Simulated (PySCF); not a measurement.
**CH3N (methanimine) at PBE0/cc-pVTZ**

What is the energy change on altering one bond length of CH3N (methanimine) at PBE0/cc-pVTZ? The job is set up through a Python script.

Program for the calculation: PySCF 2.14.0.

2 further runs of the same task are left out: 2 set aside as unsound or not needed.

**Experimental background.**

From NIST CCCBDB, for the gas: dipole moment 2 D.

The results are compared with them further down.

### 1 The structure to begin with

CH3N has 5 atoms, charge 0, and is taken as a singlet. As SMILES, `C=N`. Geometry: relaxed at PBE0-D4/def2-TZVP.

Bond lengths: C1–N2 1.261 Å, C1–H3 1.096 Å, C1–H4 1.092 Å, N2–H5 1.021 Å. Angles: C1–N2–H5 111.0°, N2–C1–H3 124.9°, N2–C1–H4 118.8°, H3–C1–H4 116.3°.

### 2 A single-point energy at PBE0/cc-pVTZ

Input file run.py:

```python
from pyscf import gto, dft

molecule = gto.M(
    atom=[
    ('C', (-0.037200, -0.386500, 0.038000)),
    ('N', (0.623200, 0.654300, -0.225900)),
    ('H', (-1.090200, -0.400600, 0.342700)),
    ('H', (0.457500, -1.356900, -0.036200)),
    ('H', (0.046700, 1.489800, -0.118600)),
],
    charge=0,
    verbose=3,
    basis='cc-pvtz',
    max_memory=1860,
)

calc0 = dft.RKS(molecule)
calc0.xc = 'pbe0'
calc0.grids.level = 5
calc0.conv_tol = 1e-10
calc0.kernel()
if not calc0.converged:
    calc0 = calc0.newton().run(calc0.mo_coeff, calc0.mo_occ)

etot = calc0.e_tot
print('E(%s) = %.9f' % ('PBE0', etot))
```

Launch:

```
$ OMP_NUM_THREADS=1 python run.py
```

The log of the run:

```text
converged SCF energy = -94.5475199124766
E(PBE0) = -94.547519912
```

Run time: 8.4 s. Hardware: 1 thread of Intel Xeon Platinum 8488C (Sapphire Rapids), shared host; peak memory 0.49 GiB.

### 3 The distorted shape at the same level

Input file run.py:

```python
from pyscf import gto, dft

molecule = gto.M(
    atom='''
C     -0.444651    -1.320363     0.221402
N      1.177677     1.236448    -0.426889
H     -2.434532    -1.347008     0.797202
H      0.490197    -3.154153     0.081185
H      0.088250     2.815314    -0.224122
''',
    charge=0,
    verbose=4,
    unit='bohr',
    max_memory=1860,
    basis='cc-pvtz',
)

mf = dft.RKS(molecule, xc='pbe0')
mf.conv_tol = 1e-10
mf.grids.level = 5
mf.kernel()
if not mf.converged:
    mf = mf.newton().run(mf.mo_coeff, mf.mo_occ)

etot = mf.e_tot
print('E = %.10f Eh' % etot)
```

Launch:

```
$ OMP_NUM_THREADS=1 python run.py
```

The log of the run:

```text
PySCF version 2.14.0

[INPUT] num. atoms = 5
[INPUT] num. electrons = 16
[INPUT] charge = 0
[INPUT] spin (= nelec alpha-beta = 2S) = 0
[INPUT] symmetry False subgroup None
[INPUT] Mole.unit = bohr
[INPUT] Symbol           X                Y                Z      unit          X                Y                Z       unit  Magmom
[INPUT]  1 C     -0.235299176013  -0.698706009742   0.117160892852 AA   -0.444651000000  -1.320363000000   0.221402000000 Bohr   0.0
[INPUT]  2 N      0.623199830225   0.654300104088  -0.225899930392 AA    1.177677000000   1.236448000000  -0.426889000000 Bohr   0.0
[INPUT]  3 H     -1.288298853655  -0.712805936527   0.421861130900 AA   -2.434532000000  -1.347008000000   0.797202000000 Bohr   0.0
[INPUT]  4 H      0.259401081261  -1.669105887355   0.042961251869 AA    0.490197000000  -3.154153000000   0.081185000000 Bohr   0.0
[INPUT]  5 H      0.046699888864   1.489800010384  -0.118600254866 AA    0.088250000000   2.815314000000  -0.224122000000 Bohr   0.0

nuclear repulsion = 28.1642368677263
number of shells = 36
number of NR pGTOs = 132
number of NR cGTOs = 102
basis = cc-pvtz
ecp = {}

******** <class 'pyscf.dft.rks.RKS'> ********
method = RKS
initial guess = minao
damping factor = 0
level_shift factor = 0
DIIS = <class 'pyscf.scf.diis.CDIIS'>
diis_start_cycle = 1
diis_space = 8
diis_damp = 0
SCF conv_tol = 1e-10
SCF conv_tol_grad = None
SCF max_cycles = 50
direct_scf = True
direct_scf_tol = 1e-13
XC library pyscf.dft.libxc version 7.0.0
    S. Lehtola, C. Steigemann, M. J.T. Oliveira, and M. A.L. Marques.,  SoftwareX 7, 1–5 (2018)
XC functionals = pbe0
radial grids:
    Treutler-Ahlrichs [JCP 102, 346 (1995); DOI:10.1063/1.469408] (M4) radial grids

becke partition: Becke, JCP 88, 2547 (1988); DOI:10.1063/1.454033
pruning grids: <function nwchem_prune>
grids dens level: 5
symmetrized grids: False
atomic radii adjust function: <function treutler_atomic_radii_adjust>
small_rho_cutoff = 0
Set gradient conv threshold to 1e-05
Initial guess from minao.
tot grids = 155712
init E= -94.1708485468915
  HOMO = -0.287409169238018  LUMO = -0.135750478824178  gap/eV = 4.12684
cycle= 1 E= -94.4102483968315  delta_E= -0.239  |g|= 0.362  |ddm|= 1.35
  HOMO = -0.210750195239591  LUMO = -0.0592184281700359  gap/eV = 4.12339
cycle= 2 E= -94.0865470306425  delta_E= 0.324  |g|= 1.15  |ddm|= 0.859
  HOMO = -0.279685011698639  LUMO = -0.0870708519725518  gap/eV = 5.24130
cycle= 3 E= -94.4482149756093  delta_E= -0.362  |g|= 0.0459  |ddm|= 0.619
  HOMO = -0.289355051217891  LUMO = -0.0921943207915454  gap/eV = 5.36502
cycle= 4 E= -94.4485784299882  delta_E= -0.000363  |g|= 0.0246  |ddm|= 0.0522
  HOMO = -0.286506676406733  LUMO = -0.0881353318487736  gap/eV = 5.39796
cycle= 5 E= -94.448725501117  delta_E= -0.000147  |g|= 0.00773  |ddm|= 0.0145
  HOMO = -0.287431381341662  LUMO = -0.0888096256876345  gap/eV = 5.40477
cycle= 6 E= -94.4487373632429  delta_E= -1.19e-05  |g|= 0.00287  |ddm|= 0.00362
  HOMO = -0.287342034144165  LUMO = -0.0887694449513283  gap/eV = 5.40344
cycle= 7 E= -94.4487392302918  delta_E= -1.87e-06  |g|= 0.000845  |ddm|= 0.00143
  HOMO = -0.287380005695947  LUMO = -0.0888060170512883  gap/eV = 5.40347
cycle= 8 E= -94.4487394138878  delta_E= -1.84e-07  |g|= 4.09e-05  |ddm|= 0.000493
  HOMO = -0.287383089688788  LUMO = -0.0888078249507149  gap/eV = 5.40351
cycle= 9 E= -94.4487394143028  delta_E= -4.15e-10  |g|= 5.3e-06  |ddm|= 3.01e-05
  HOMO = -0.287384047602687  LUMO = -0.0888086875326177  gap/eV = 5.40351
cycle= 10 E= -94.4487394143076  delta_E= -4.8e-12  |g|= 1.96e-06  |ddm|= 4.06e-06
  HOMO = -0.287383662553241  LUMO = -0.0888083613628208  gap/eV = 5.40351
Extra cycle  E= -94.4487394142998  delta_E= 7.82e-12  |g|= 6.11e-06  |ddm|= 4.08e-06
converged SCF energy = -94.4487394142998
E = -94.4487394143 Eh
```

Run time: 10 s. Hardware: 1 thread of Intel Xeon Platinum 8488C (Sapphire Rapids), shared host; peak memory 0.49 GiB.

### 4 Results

Level: PBE0/cc-pVTZ.

| quantity | value |
| --- | --- |
| first shape: total energy | -94.54752 Eh |
| first shape: dipole moment | 1.94 D |
| first shape: HOMO energy | -7.72 eV |
| first shape: LUMO energy | -0.33 eV |
| first shape: HOMO–LUMO gap | 7.39 eV |
| distorted shape: total energy | -94.44874 Eh |
| distorted shape: dipole moment | 2.28 D |
| distorted shape: HOMO energy | -7.82 eV |
| distorted shape: LUMO energy | -2.42 eV |
| distorted shape: HOMO–LUMO gap | 5.40 eV |
| energy change with the C1–N2 bond stretched from 1.261 to 1.639 Å | 2.688 eV |

What this shows: With the C1–N2 bond stretched from 1.261 to 1.639 Å the energy rises by 2.69 eV (62 kcal/mol). Mulliken charges (first shape) run from -0.23 on N2 to +0.14 on H5. The measured dipole moment is 2.00 D (NIST CCCBDB); the computed value is 0.06 D (3 %) too low. Mulliken charges (distorted shape) run from -0.30 on N2 to +0.16 on H5.
